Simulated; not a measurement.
# O⁴⁺ in [He] 2s2: an all-electron calculation

What are the levels of the oxygen ion O4+, how large are its shells, and how does its energy divide?

Program: a radial shooting solver on a logarithmic mesh, Libxc functionals. Level of theory: scalar-relativistic Kohn-Sham, MS2 meta-GGA, spin-polarised, spherical densities, finite nucleus. These are calculated values, not measurements, unless marked.

**1. What is computed**

| Quantity | Value |
| --- | --- |
| element | oxygen (Z = 8) |
| charge | +4 |
| electrons | 4 |
| configuration | [He] 2s2 |
| nuclear rms radius | 2.6991 fm |

The outer shells:

O⁴⁺
```
[He] core
2s [↑↓]
```

**2. Self-consistent calculation**

Input:

```text
Z 8
configuration [He] 2s2 2p0 3s0
relativity scalar-relativistic
functional ms2,regtpss
spin polarised
nucleus finite rms 2.6991 fm
c 137.035999084
```

Command:

```console
$ python run_ks.py task.json out
```

This one command runs every case of the session in turn.

What does the calculation give?

**Answer**, as computed:

| quantity | value |
| --- | --- |
| total energy | -68.45029 hartree |
| exchange-correlation share of it | 8.91 % |
| −T/E | 1.0001 |
| highest occupied level | 2s, -103.42 eV |
| most extended occupied level | 2s up, <r> = 0.931 bohr |
| radius at density 0.001 e/bohr³ | 2.13 bohr |
| maxima of the radial density | 2 |
| ionisation energy, NIST | 113.90 (exp.) eV |

What this shows: The radial density shows 2 maxima for 2 occupied principal shells. Minus the highest eigenvalue, 103.42 eV, is 91 % of the tabulated ionisation energy (113.90 eV). 

**Sources of the measured values.**

From NIST: ionisation energy of O⁴⁺ 113.899 eV.

Run time: the run behind this needed 0.09 s of wall time on one thread of Arm Neoverse V2. The host was shared, so the time is rough.
